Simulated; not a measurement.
# BSiH (singlet): trial inputs and their diagnosis at distance Si1–B2 = 5.519 Å, part 2 of 2

Gaussian basis; the settings change from run to run.

### 5 Attempt 4

The input, in.yaml:

```yaml
crystal:
  periodic: [false, false, false]
  atoms:
    - {symbol: Si, position_ang: [0.000000, 0.000000, 1.334378]}
    - {symbol: B, position_ang: [0.000000, 0.000000, -4.184622]}
    - {symbol: H, position_ang: [0.000000, 0.000000, 2.850243]}
basis:
  gaussian: {orbitals: STO-3G}
magnetization: {spin_polarized: true, initial_magnetization: 0}
correlation: {method: ccsdt, electrons: outside_noble_gas}
output: {forces: true}
```

On the command line:

```bash
$ dft run in.yaml --threads 1 --pin off --events-out ev --progress --plain --max-ram 2393MiB
```

The log of the run:

```text
Functional definition: HF
  name "HF"
  cite "Fock, Z. Phys. 61, 126 (1930) doi:10.1007/BF01340294"
  parent pbe
  exchange = exact_x
  correlation = 0
211 factors; integrals over basis functions are off by at most 2.5e-8 eV
mean field evaluation 1: about -8429.6602 eV, gradient 4.3e0 eV
mean field evaluation 2: about -8429.6648 eV, gradient 4.3e0 eV
mean field evaluation 4: about -8429.7249 eV, gradient 3.2e0 eV
mean field evaluation 8: about -8429.7536 eV, gradient 2.5e0 eV
mean field evaluation 16: about -8435.1822 eV, gradient 1.0e-6 eV
mean field evaluation 32: about -8441.1544 eV, gradient 1.9e-6 eV
mean field evaluation 64: about -8441.1545 eV, gradient 5.6e-3 eV
mean field evaluation 96: about -8441.1544 eV, gradient 1.0e-1 eV
mean field evaluation 128: about -8441.1501 eV, gradient 1.5e-6 eV
mean field evaluation 160: about -8441.1550 eV, gradient 2.5e-3 eV
mean field evaluation 192: about -8441.1553 eV, gradient 3.1e-4 eV
mean field evaluation 224: about -8441.1557 eV, gradient 7.7e-2 eV
mean field evaluation 256: about -8441.1500 eV, gradient 9.9e-2 eV
mean field evaluation 288: about -8441.1553 eV, gradient 2.9e-10 eV
mean field evaluation 320: about -8441.1338 eV, gradient 1.1e0 eV
mean field evaluation 352: about -8441.1553 eV, gradient 4.0e-3 eV
mean field evaluation 384: about -8441.1553 eV, gradient 7.3e-3 eV
mean field evaluation 416: about -8441.1501 eV, gradient 3.6e-4 eV
mean field evaluation 448: about -8437.4558 eV, gradient 2.0e0 eV
mean field evaluation 480: about -8437.5410 eV, gradient 6.5e-1 eV
mean field evaluation 512: about -8436.0280 eV, gradient 5.2e-1 eV
mean field evaluation 544: about -8436.0284 eV, gradient 4.5e-5 eV
mean field evaluation 576: about -8435.2356 eV, gradient 7.4e-3 eV
mean field evaluation 608: about -8441.1540 eV, gradient 1.6e-1 eV
mean field evaluation 640: about -8441.1544 eV, gradient 2.7e-3 eV
mean field evaluation 672: about -8441.1551 eV, gradient 2.1e-1 eV
mean field evaluation 704: about -8441.1544 eV, gradient 1.1e-2 eV
mean field evaluation 736: about -8441.1506 eV, gradient 1.8e-2 eV
mean field -8441.15526188 eV, -310.2067342536 hartree, gradient 2.9e-10 eV, S^2 1.002907; 21 other end points of the search recorded, 0 dependent functions left out
determinant -8441.15526188 eV, -310.2067342536 hartree, with singles and doubles -8443.16875898 eV, -310.2807289071 hartree
determinant -8441.15441895 eV, -310.2067032764 hartree, with singles and doubles -8443.16800021 eV, -310.2807010229 hartree
determinant -8441.15007954 eV, -310.2065438061 hartree, with singles and doubles -8443.16459725 eV, -310.2805759663 hartree
determinant -8441.15526188 eV, -310.2067342536 hartree, with singles and doubles -8443.16971976 eV, -310.2807642153 hartree
determinant -8441.15441895 eV, -310.2067032764 hartree, with singles and doubles -8443.16896209 eV, -310.2807363713 hartree
determinant -8441.15007954 eV, -310.2065438061 hartree, with singles and doubles -8443.16555825 eV, -310.2806112826 hartree
determinant -8435.18217541 eV, -309.9872273745 hartree, with singles and doubles -8441.64569194 eV, -310.2247572257 hartree
6 core orbitals not correlated: weight in the atoms' cores, before any rotation towards them, 1.000 or more for the frozen orbitals, at most 0.000 for the correlated occupied ones
[... 1 line left out ...]
second order -1.06734848 eV of doubles, -0.00000000 eV of singles
[... 322 lines left out ...]
the amplitudes didn't converge, or were refused; trying again from the screening CCSD amplitudes
[... 323 lines left out ...]
Error: not converged in 300 cycles: update norm 1.052e-8, energy change 2.501e-12 eV, smallest ratio of the change in the update to the step in singles and doubles: 4.4e-4
```

It took 3.8 s on 1 thread of Arm Neoverse V1, shared host.

What is wrong: The run did not converge. It says: «not converged in 300 cycles: update norm 1.052e-8, energy change 2.501e-12 eV, smallest ratio of the change in the update to the step in singles and doubles: 4.4e-4». Cure: another start or a higher limit.

### 6 Attempt 5

The input, in.yaml:

```yaml
crystal:
  periodic: [false, false, false]
  atoms:
    - {symbol: Si, position_ang: [0.000000, 0.000000, 1.334378]}
    - {symbol: B, position_ang: [0.000000, 0.000000, -4.184622]}
    - {symbol: H, position_ang: [0.000000, 0.000000, 2.850243]}
basis:
  gaussian: {orbitals: cc-pVDZ}
correlation: {method: sc_nevpt2, electrons: all, active_space: {window: {electrons: 2, orbitals: 2}, states: [{multiplicity: 1, weights: [1, 1]}], root: 2}}
scf: {omitted_lower_state_checks: [cluster_reference]}
```

Same command.

The log of the run:

```text
Error: the active space averages no state 2, counted from zero
```

Wall time 0.03 s (1 thread of Arm Neoverse V1, shared host).

**Diagnosis.** The run was refused. The root asked for lies beyond the states averaged. Cure: average more states or name a lower root.

### 7 Attempt 6

The input, in.yaml:

```yaml
crystal:
  periodic: [false, false, false]
  atoms:
    - {symbol: Si, position_ang: [0.000000, 0.000000, 1.334378]}
    - {symbol: B, position_ang: [0.000000, 0.000000, -4.184622]}
    - {symbol: H, position_ang: [0.000000, 0.000000, 2.850243]}
basis:
  gaussian: {orbitals: def2-SVP, point_charges: [{charge: 1.00, position_ang: [4.200, 0.073, 0.327]}]}
correlation: {active_space: {window: {electrons: 2, orbitals: 200}}}
accuracy: high
```

The command is unchanged.

The log of the run:

```text
Functional definition: HF
  name "HF"
  cite "Fock, Z. Phys. 61, 126 (1930) doi:10.1007/BF01340294"
  parent pbe
  exchange = exact_x
  correlation = 0
595 factors; integrals over basis functions are off by at most 4.0e-9 eV
mean field evaluation 1: about -8533.6628 eV, gradient 1.1e1 eV
mean field evaluation 2: about -8533.6641 eV, gradient 1.1e1 eV
mean field evaluation 4: about -8528.7405 eV, gradient 2.2e1 eV
mean field evaluation 8: about -8536.0516 eV, gradient 3.8e0 eV
mean field evaluation 16: about -8536.1651 eV, gradient 2.3e-2 eV
mean field evaluation 32: about -8536.0396 eV, gradient 2.4e0 eV
mean field evaluation 64: about -8536.1636 eV, gradient 1.2e-1 eV
mean field evaluation 96: about -8535.7306 eV, gradient 1.2e0 eV
mean field evaluation 128: about -8535.8830 eV, gradient 6.7e-1 eV
mean field evaluation 160: about -8536.1649 eV, gradient 8.0e-2 eV
mean field -8536.16512408 eV, -313.6982822896 hartree, gradient 5.0e-8 eV, S^2 0.000000; 13 other end points of the search recorded, 0 dependent functions left out
reference -8536.16512408 eV, -313.6982822896 hartree; 10, 10 occupied and 27, 27 virtual orbitals, 595 factors
Error: 2 electrons in 200 orbitals form no window around the highest filled level of the reference
```

Run time: 0.69 s. Hardware: 1 thread of Arm Neoverse V1, shared host.

**Diagnosis.** The run stopped with an error. The active window can't be built from these electrons and orbitals. Fix: choose counts that fit the spin, the electrons and the basis.

### 8 How the runs ended

This closing draws on all 2 parts.

```
attempt                   level                ended                                                                                                           cause    time
      1     BCCD on RHF/cc-pVDZ        not converged  not converged in 300 cycles: update norm 4.527e-3, energy change -3.149e-2 eV, smallest ratio of the change in   6.5 s
      2            CISD/pcseg-2        out of memory                                                                     the method needs more than --max-ram allows   2.7 s
      3    MRCISD+Q(2,3)/6-31G*        not converged                                                                                                     see the log     9 s
      4     CCSDT on UHF/STO-3G        not converged  not converged in 300 cycles: update norm 1.052e-8, energy change 2.501e-12 eV, smallest ratio of the change in   3.8 s
      5     NEVPT2(2,2)/cc-pVDZ              refused                                                              the root asked for lies beyond the states averaged  0.03 s
      6  CASSCF(2,200)/def2-SVP  stopped by an error                                              the active window can't be built from these electrons and orbitals  0.69 s
```

3 not converged, 1 out of memory, 1 refused, 1 stopped by an error.
